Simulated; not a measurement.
**Data sheet: NbO₂ (DFT)**

NbO2:
```xyz
48
Lattice="-6.8154 6.8154 2.9966 6.8154 -6.8154 2.9966 6.8154 6.8154 -2.9966" Properties=species:S:1:pos:R:3 pbc="T T T"
Nb     8.3510     5.0778     0.9035
Nb     5.0778    -1.5356     2.4018
Nb    -1.5356     1.7376     3.9001
Nb     1.7376     8.3510    -0.5948
Nb     5.2798     1.7376     0.5948
Nb     1.7376     1.5356     2.0931
Nb     1.5356     5.0778     3.5914
Nb     5.0778     5.2798    -0.9035
Nb    -5.0073     5.1171     3.5746
Nb    -1.6983     5.0073     2.0763
Nb    11.8227     1.6983     0.5780
Nb     1.6983     8.6236     2.0763
Nb    -1.8081     8.5137     0.9203
Nb     1.6983     1.8081    -0.5780
Nb     1.8081     5.1171     0.9203
Nb     5.1171     5.0073     2.4186
O      3.7270    -1.6984     0.7550
O     -1.6984     3.0884     2.2533
O      9.9039     1.6984     0.7550
O      8.5138     3.7270    -0.7433
O      3.0884     1.6984     3.7399
O      8.5138    -3.0884     2.2416
O      3.7270     5.1170     0.7433
O      5.1170     3.0884     2.2416
O      3.5801    -1.7168     3.7158
O      5.0986    -3.5801     2.2174
O      3.2353     8.5322     0.7191
O      8.5322     3.5801     2.2174
O      3.2353     1.7168     0.7792
O      1.7168     3.5801     2.2775
O     10.3955    -1.7168     0.7792
O      5.0986     3.2353    -0.7191
O      6.4340    -1.7318     0.7951
O      5.0836     7.1968    -0.7032
O      7.1968     1.7318     0.7951
O      1.7318    -0.3814     2.2934
O      0.3814     1.7318     3.6998
O      8.5472    -0.3814     2.2015
O      6.4340     5.0836     0.7032
O      5.0836     0.3814     2.2015
O     -0.1832     5.1408     0.6396
O      5.1408     6.9986     2.1379
O      0.1832     8.4900     0.6396
O      1.6746    -0.1832     5.1345
O      0.1832     1.6746     0.8587
O      1.6746     6.6323     2.3570
O      6.6323     5.1408    -2.1379
O     -1.6746     6.9986     2.3570
```

Space group I4_1/a (No. 88); conventional cell a = b = 13.6308 Å, c = 5.9932 Å, α = β = γ = 90.00°.

Method: plane-wave PAW PBEsol. The cell and atoms are relaxed at this level. Other levels are named where they apply.

Cell and energy:

| Property | Result |
|---|---|
| Volume per atom | 11.60 Å³ |
| Density | 5.96 g/cm³ |
| Formation energy from the elements (no fitted shifts) | -2.57 eV/atom |

Electronic structure:

| Quantity | Value |
|---|---|
| Band gap | 0.40 eV (indirect) |
| Valence-band maximum | off the standard path, at k = (0.250, 0.260, -0.260) in fractions of the reciprocal vectors |
| Conduction-band minimum | off the standard path, at k = (-0.083, 0.083, 0.021) in fractions of the reciprocal vectors |
| Smallest direct gap on the standard path | 0.53 eV |
| Electron effective mass | 1.6, 4.8, 5.3 mₑ (principal values) |
| Hole effective mass | 0.94, 4.6, 4.6 mₑ (principal values) |

Mechanics:

| Property | Value |
|---|---|
| Bulk modulus (Birch–Murnaghan fit) | 218 GPa |
| Pressure derivative B′ | 2.7 |
| Elastic constants (relaxed ions, GPa) | C11 = 370, C12 = 112, C13 = 181, C33 = 395, C44 = 84.8, C66 = 51.4, C16 = -0.5 |
| Mechanical stability | stable (all eigenvalues of C positive) |
| Hill bulk and shear moduli | 230 and 84.4 GPa |
| Young's modulus | 226 GPa |
| Poisson's ratio | 0.34 |
| Debye temperature from the elastic constants | 556 K |

Measured values beside these (the calculation is for a static lattice, so differences also hold thermal and zero-point effects unless the basis says static lattice):

| quantity | measured | PBEsol | basis and source |
|---|---|---|---|
| gap (eV) | 0.88 | 0.40 (no spin–orbit coupling) | resistance against temperature, as cited; temperature not stated; as given in Samuel Berman, Ainur Zhussupbekova, Jos E. Boschker et al., Physical review. B. (2023), arXiv:2311.16469 |

The first step of the workflow began from a Materials Project structure, measured or hypothetical; the Crystallography Open Database files this formula in space group No. 88, but the cells were not matched. Whether it is the stable phase at ambient conditions was not checked. Symmetry was held in the PBEsol relaxation; its stability against distortions is not shown here. The run is not spin-polarised. The references are the lowest solids computed at this level, not always the standard phases (solids in place of the gases). Scalar-relativistic: spin–orbit coupling is off unless named, which matters more the heavier the elements.

Potentials: the earlier of the program's two PAW sets. The files were generated under PBE; for other functionals the program regenerates the frozen cores, and for LDA and PBEsol the local potential too.
